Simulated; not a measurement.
According to PBEsol (plane waves, PAW), SrO in the rock salt structure (Fm-3m) relaxes to a = 5.122 Å. Sr has 6 nearest neighbours from 2.56 Å (octahedral); O has 6 nearest neighbours from 2.56 Å (octahedral). Against the elements it lies at -2.78 eV/atom, with no fitted shifts.

It is gapped at this level: 3.20 eV (indirect). The valence maximum lies at Γ and the conduction minimum at X (3 equivalent valleys). HSE06 on the same cell gives 4.79 eV. Gap from PBEsol with spin–orbit coupling: 3.18 eV. The electron mass is 0.39, 0.39, 1.2 mₑ (principal values).

The bulk modulus is 93.8 GPa. The relaxed-ion elastic constants in GPa are C11 = 184, C12 = 48.8, C44 = 54.7. The elastic constants imply a Debye temperature near 439 K. Perturbation theory gives ε∞ = 3.87. Born charges are Sr +2.46, O -2.46 e.

Measured, for comparison: a (Å) 5.160 [room temperature; 300 K; as given in Juan A. Santana, Jaron T. Krogel, Paul R. C. Kent et al., The Journal of Chemical Physics (2016), arXiv:1608.06321] against 5.122; B₀ (GPa) 91.0 [room temperature; 300 K; as given in Juan A. Santana, Jaron T. Krogel, Paul R. C. Kent et al., The Journal of Chemical Physics (2016), arXiv:1608.06321] against 93.8; K_Hill (GPa) 91.2 [temperature not stated; as given in Cormac Toher, Corey Oses, Jose J. Plata et al., Physical Review Materials (2017), arXiv:1611.05714] against 93.8. The calculation is for a static lattice.

The PBEsol relaxation kept the symmetry of its start. The references are the lowest solids computed at this level, not always the standard phases (solids in place of the gases). Spin–orbit coupling is left out wherever it is not named.

Potentials: the later of the program's two PAW sets.
